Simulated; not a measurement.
# SiN (quartet): one geometry, many settings at distance Si1–N2 = 2.033 Å

What do other methods and options give for SiN (quartet) at this geometry, and how long do they take?

Method: the settings change from run to run; program: unnamed code, Gaussian basis.

23 further runs of the same task are left out: 1 for a known fault of the program, 19 that didn't finish, 3 set aside as unsound or not needed.

### Step 1. The geometry

The geometry derives from a PBE0/def2-TZVP stationary point (not a proven minimum). One bond is set to the value named and the two fragments are kept rigid.

2 atoms, charge 0, spin multiplicity 4.

Atoms are counted from 1 here; the program's logs count them from 0.

Bond lengths: Si1–N2 2.033 Å.

### Step 2. HF/6-31G

in.yaml

```yaml
crystal:
  periodic: [false, false, false]
  atoms:
    - {symbol: Si, position_ang: [0.000000, 0.000000, 0.000000]}
    - {symbol: N, position_ang: [0.000000, 0.000000, 2.033000]}
basis:
  gaussian: {orbitals: 6-31G}
magnetization: {spin_polarized: true, initial_magnetization: 3}
hamiltonian: {xc: hf}
output: {forces: true, orbitals: {seedname: orbitals}}
```

Launch:

```
> dft run in.yaml --threads 1 --pin off --events-out ev --progress --plain --max-ram 2393MiB
```

The log of the run:

```text
Functional definition: HF
  name "HF"
  cite "Fock, Z. Phys. 61, 126 (1930) doi:10.1007/BF01340294"
  parent pbe
  exchange = exact_x
  correlation = 0
272 factors; integrals over basis functions are off by at most 1.3e-4 eV
mean field evaluation 1: about -9338.2689 eV, gradient 6.6e0 eV
mean field evaluation 2: about -9338.3315 eV, gradient 6.5e0 eV
mean field evaluation 4: about -9338.7323 eV, gradient 1.0e0 eV
mean field evaluation 8: about -9338.7543 eV, gradient 1.3e-1 eV
mean field evaluation 16: about -9338.7557 eV, gradient 2.3e-5 eV
mean field evaluation 32: about -9338.7433 eV, gradient 2.1e-1 eV
mean field evaluation 64: about -9337.9777 eV, gradient 2.9e0 eV
mean field evaluation 96: about -9338.2276 eV, gradient 4.9e-6 eV
mean field evaluation 128: about -9337.3683 eV, gradient 3.9e-1 eV
mean field -9338.75573095 eV, -343.1929430763 hartree, gradient 2.3e-5 eV, S^2 3.821029; 3 other end points of the search recorded, 0 dependent functions left out
the calculation of the forces begins
reference -9338.75573095 eV, -343.1929430763 hartree; 12, 9 occupied and 10, 13 virtual orbitals, 272 factors
Total energy: -9338.75573095 eV, -343.1929430763 hartree
Atom 0 at     0.000000     0.000000     0.000000 Å, force     0.000000    -0.000000     0.211008 eV/Å
Atom 1 at     0.000000     0.000000     2.033000 Å, force    -0.000000     0.000000    -0.211008 eV/Å
Dipole moment:    -0.000000    -0.000000    -0.410275 e Å
```

Run time: 0.36 s. Hardware: 1 thread of Arm Neoverse V1, shared host.

From the report: ⟨S²⟩ of the determinant 3.821 (pure quartet: 3.75).

### Step 3. CASSCF(7,7)/6-31G

in.yaml

```yaml
crystal:
  periodic: [false, false, false]
  atoms:
    - {symbol: Si, position_ang: [0.000000, 0.000000, 0.000000]}
    - {symbol: N, position_ang: [0.000000, 0.000000, 2.033000]}
basis:
  gaussian: {orbitals: 6-31G}
magnetization: {spin_polarized: false, initial_magnetization: 3}
correlation: {active_space: {window: {electrons: 7, orbitals: 7}}}
accuracy: high
```

The command is unchanged.

The log of the run, cut to the lines that bear on the results:

```text
Functional definition: HF
  name "HF"
  cite "Fock, Z. Phys. 61, 126 (1930) doi:10.1007/BF01340294"
  parent pbe
[...]
462 factors; integrals over basis functions are off by at most 3.1e-9 eV
[...]
mean field -9338.60700707 eV, -343.1874775745 hartree, gradient 2.5e-8 eV, S^2 3.750000; 14 other end points of the search recorded, 0 dependent functions left out
reference -9338.60700707 eV, -343.1874775745 hartree; 12, 9 occupied and 10, 13 virtual orbitals, 462 factors
state -9339.87162654 eV, -343.2339514829 hartree
Total energy: -9339.87162654 eV, -343.2339514829 hartree
```

Run time: 1.3 s. Hardware: 1 thread of Arm Neoverse V1, shared host.

From the report: 441 determinants; active occupations 1.96, 1.92, 1.00, 1.00, 0.99, 0.07, 0.04.

### Step 4. BCCD on ROHF/cc-pVDZ

in.yaml

```yaml
crystal:
  periodic: [false, false, false]
  atoms:
    - {symbol: Si, position_ang: [0.000000, 0.000000, 0.000000]}
    - {symbol: N, position_ang: [0.000000, 0.000000, 2.033000]}
basis:
  gaussian: {orbitals: cc-pVDZ, point_charges: [{charge: -1.00, position_ang: [4.873, 0.289, 0.657]}]}
magnetization: {spin_polarized: false, initial_magnetization: 3}
correlation: {method: bccd, electrons: outside_noble_gas}
scf: {omitted_lower_state_checks: [cluster_reference]}
```

Launched as before.

The log of the run, cut to the lines that bear on the results:

```text
Functional definition: HF
  name "HF"
  cite "Fock, Z. Phys. 61, 126 (1930) doi:10.1007/BF01340294"
  parent pbe
[...]
321 factors; integrals over basis functions are off by at most 8.5e-4 eV
[...]
mean field -9339.95269177 eV, -343.2369305751 hartree, gradient 1.7e-6 eV, S^2 3.750000; 15 other end points of the search recorded, 0 dependent functions left out
6 core orbitals not correlated: weight in the atoms' cores, before any rotation towards them, 1.000 or more for the frozen orbitals, at most 0.000 for the correlated occupied ones
reference -9339.95269177 eV, -343.2369305751 hartree; 6, 3 occupied and 20, 23 virtual orbitals, 321 factors
second order -4.22102316 eV of doubles, -0.16025004 eV of singles
cycle   1  -5.05530550 eV  change   -6.7e-1 eV  update   7.6e-2
[...]
cycle  18  -5.33415918 eV  change   -6.6e-6 eV  update   8.8e-6
Total energy: -9345.28685095 eV, -343.4329573095 hartree
Checks for a lower state left out: cluster_reference
```

Wall time 0.9 s (1 thread of Arm Neoverse V1, shared host).

From the report: correlation -5.3342 eV; largest double amplitude 0.08.

### Step 5. MP2 on UHF/6-31G

in.yaml

```yaml
crystal:
  periodic: [false, false, false]
  atoms:
    - {symbol: Si, position_ang: [0.000000, 0.000000, 0.000000]}
    - {symbol: N, position_ang: [0.000000, 0.000000, 2.033000]}
basis:
  gaussian: {orbitals: 6-31G}
magnetization: {spin_polarized: true, initial_magnetization: 3}
hamiltonian: {pseudopotentials: {relativity: none}}
correlation: {method: mp2, electrons: outside_noble_gas}
```

Launched as before.

The log of the run, cut to the lines that bear on the results:

```text
Functional definition: HF
  name "HF"
  cite "Fock, Z. Phys. 61, 126 (1930) doi:10.1007/BF01340294"
  parent pbe
[...]
272 factors; integrals over basis functions are off by at most 1.3e-4 eV
[...]
mean field -9338.75573095 eV, -343.1929430763 hartree, gradient 8.8e-6 eV, S^2 3.821031; 12 other end points of the search recorded, 0 dependent functions left out
6 core orbitals not correlated: weight in the atoms' cores, before any rotation towards them, 1.000 or more for the frozen orbitals, at most 0.000 for the correlated occupied ones
reference -9338.75573095 eV, -343.1929430763 hartree; 6, 3 occupied and 10, 13 virtual orbitals, 272 factors
second order -2.12620467 eV of doubles, -0.00000000 eV of singles
Total energy: -9340.88193562 eV, -343.2710796567 hartree
```

Wall time 0.51 s (1 thread of Arm Neoverse V1, shared host).

From the report: ⟨S²⟩ of the determinant 3.821 (pure quartet: 3.75).

### Step 6. CCSD(T) on ROHF/cc-pVTZ-DK

in.yaml

```yaml
crystal:
  periodic: [false, false, false]
  atoms:
    - {symbol: Si, position_ang: [0.000000, 0.000000, 0.000000]}
    - {symbol: N, position_ang: [0.000000, 0.000000, 2.033000]}
basis:
  gaussian: {orbitals: cc-pVTZ-DK}
magnetization: {spin_polarized: false, initial_magnetization: 3}
correlation: {method: ccsd_t, electrons: outside_noble_gas, diis_vectors: 4}
```

The command is unchanged.

The log of the run, cut to the lines that bear on the results:

```text
Functional definition: HF
  name "HF"
  cite "Fock, Z. Phys. 61, 126 (1930) doi:10.1007/BF01340294"
  parent pbe
[...]
385 factors; integrals over basis functions are off by at most 1.6e-3 eV
[...]
mean field -9357.55518526 eV, -343.8838102797 hartree, gradient 1.3e-6 eV, S^2 3.750000; 17 other end points of the search recorded, 0 dependent functions left out
[...]
determinant -9357.55518526 eV, -343.8838102797 hartree, with singles and doubles -9364.18464313 eV, -344.1274383627 hartree
determinant -9356.48685138 eV, -343.8445497335 hartree, with singles and doubles -9363.47141684 eV, -344.1012277801 hartree
determinant -9356.13515057 eV, -343.8316249673 hartree, with singles and doubles -9363.05694883 eV, -344.0859963614 hartree
determinant -9354.08955634 eV, -343.7564507660 hartree, with singles and doubles -9361.03851816 eV, -344.0118204027 hartree
6 core orbitals not correlated: weight in the atoms' cores, before any rotation towards them, 1.000 or more for the frozen orbitals, at most 0.000 for the correlated occupied ones
reference -9357.55518526 eV, -343.8838102797 hartree; 6, 3 occupied and 52, 55 virtual orbitals, 385 factors
second order -5.48147500 eV of doubles, -0.17919092 eV of singles
cycle   1  -6.53496890 eV  change   -4.7e-1 eV  update   2.1e-2
[...]
cycle  10  -6.55133342 eV  change    3.6e-6 eV  update   6.1e-6
perturbative correction -0.25857958 eV, -0.0095026242 hartree
Total energy: -9364.36509826 eV, -344.1340699666 hartree
Relativity: scalar
```

It took 7.5 s on 1 thread of Arm Neoverse V1, shared host.

From the report: correlation -6.8099 eV; T1 0.029; largest double amplitude 0.07.

### Step 7. CASCI(5,6)/6-31G*

in.yaml

```yaml
crystal:
  periodic: [false, false, false]
  atoms:
    - {symbol: Si, position_ang: [0.000000, 0.000000, 0.000000]}
    - {symbol: N, position_ang: [0.000000, 0.000000, 2.033000]}
basis:
  gaussian: {orbitals: "6-31G*", fitting: {mean_field: def2-universal-jkfit}}
magnetization: {spin_polarized: false, initial_magnetization: 3}
correlation: {active_space: {window: {electrons: 5, orbitals: 6}, fixed_orbitals: true, states: [{multiplicity: 4, weights: [0.5, 1, 1]}], root: 1}}
```

Same command.

The log of the run, cut to the lines that bear on the results:

```text
Functional definition: HF
  name "HF"
  cite "Fock, Z. Phys. 61, 126 (1930) doi:10.1007/BF01340294"
  parent pbe
[...]
205 factors; integrals over basis functions are off by at most 3.5e-2 eV
[...]
mean field -9339.18182549 eV, -343.2086017618 hartree, gradient 1.9e-6 eV, S^2 3.750000; 16 other end points of the search recorded, 0 dependent functions left out
reference -9339.18182549 eV, -343.2086017618 hartree; 12, 9 occupied and 22, 25 virtual orbitals, 205 factors
state -9339.38253543 eV, -343.2159777163 hartree
state -9339.04808248 eV, -343.2036867970 hartree
state -9338.20592173 eV, -343.1727379603 hartree
Total energy: -9339.04808248 eV, -343.2036867970 hartree
```

Wall time 0.66 s (1 thread of Arm Neoverse V1, shared host).

From the report: 22 determinants; active occupations (of the averaged states) 1.58, 1.18, 1.09, 0.62, 0.52, 0.02.

### Step 8. BCCD on UHF/def2-SVPD

in.yaml

```yaml
crystal:
  periodic: [false, false, false]
  atoms:
    - {symbol: Si, position_ang: [0.000000, 0.000000, 0.000000]}
    - {symbol: N, position_ang: [0.000000, 0.000000, 2.033000]}
basis:
  gaussian: {orbitals: def2-SVPD}
magnetization: {spin_polarized: true, initial_magnetization: 3}
correlation: {method: bccd, electrons: all}
accuracy: high
scf: {omitted_lower_state_checks: [cluster_reference]}
```

The command is unchanged.

The log of the run, cut to the lines that bear on the results:

```text
Functional definition: HF
  name "HF"
  cite "Fock, Z. Phys. 61, 126 (1930) doi:10.1007/BF01340294"
  parent pbe
[...]
772 factors; integrals over basis functions are off by at most 3.6e-9 eV
[...]
mean field -9336.23448407 eV, -343.1002889624 hartree, gradient 5.1e-8 eV, S^2 3.829047; 13 other end points of the search recorded, 0 dependent functions left out
reference -9336.23448407 eV, -343.1002889624 hartree; 12, 9 occupied and 32, 35 virtual orbitals, 772 factors
second order -4.56907669 eV of doubles, -0.00000000 eV of singles
cycle   1  -5.21030264 eV  change   -6.4e-1 eV  update   8.1e-2
[...]
cycle  28  -5.55127218 eV  change   -1.8e-9 eV  update   1.4e-9
Total energy: -9341.78575625 eV, -343.3042944523 hartree
Checks for a lower state left out: cluster_reference
```

It took 6 s on 1 thread of Arm Neoverse V1, shared host.

From the report: ⟨S²⟩ of the determinant 3.829 (pure quartet: 3.75); correlation -5.5513 eV; largest double amplitude 0.06.

### Step 9. CASCI(5,6)/def2-SVP

in.yaml

```yaml
crystal:
  periodic: [false, false, false]
  atoms:
    - {symbol: Si, position_ang: [0.000000, 0.000000, 0.000000]}
    - {symbol: N, position_ang: [0.000000, 0.000000, 2.033000]}
basis:
  gaussian: {orbitals: def2-SVP}
magnetization: {spin_polarized: false, initial_magnetization: 3}
correlation: {active_space: {window: {electrons: 5, orbitals: 6}, fixed_orbitals: true}}
```

The command is unchanged.

The log of the run, cut to the lines that bear on the results:

```text
Functional definition: HF
  name "HF"
  cite "Fock, Z. Phys. 61, 126 (1930) doi:10.1007/BF01340294"
  parent pbe
[...]
306 factors; integrals over basis functions are off by at most 7.8e-4 eV
[...]
mean field -9335.71099845 eV, -343.0810512208 hartree, gradient 2.2e-6 eV, S^2 3.750000; 16 other end points of the search recorded, 0 dependent functions left out
reference -9335.71099845 eV, -343.0810512208 hartree; 12, 9 occupied and 20, 23 virtual orbitals, 306 factors
state -9335.98111861 eV, -343.0909779537 hartree
Total energy: -9335.98111861 eV, -343.0909779537 hartree
```

It took 0.72 s on 1 thread of Arm Neoverse V1, shared host.

From the report: 22 determinants; active occupations 1.97, 1.00, 1.00, 1.00, 0.03, 0.01.

(Continued in part 2 of 2.)
